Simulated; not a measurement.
A calculation on rock-salt MgSe returned lattice constant a 5.465 Å, formation enthalpy -1.402 eV/atom.

For reference: lattice constant a 5.46 Å (measured, room temperature, not corrected to a static lattice; as tabulated in Lucero et al. (2012), arXiv:1111.4515); formation enthalpy -1.52 eV/atom (measured, 298 K, not corrected to a static lattice; as tabulated in Zhang et al. (2018), doi:10.1038/s41524-018-0065-z).

Question: Which level of theory produced these numbers?
A. PBE-D4
B. PBEsol
C. HSE06
D. rVV10

Answer: C, HSE06

The others give: PBE-D4 5.442 Å, -1.322 eV/atom; PBEsol 5.450 Å, -1.263 eV/atom; rVV10 5.532 Å, -1.243 eV/atom.

Unless a cell is named, each level is at its own relaxed cell (HSE06 20.40, PBE-D4 20.15, PBEsol 20.23, rVV10 21.16 Å³/atom).

Caveats: hybrids on metals are sensitive to the k mesh and can open a false gap (HSE06). In the runs behind the PBE-D4 formation enthalpy, an interatomic distance lies near a switch of the dispersion term, which can move a relaxed cell. The program's density-functional and Hartree–Fock values are scalar-relativistic unless marked +SOC, with PAW data made under PBE.
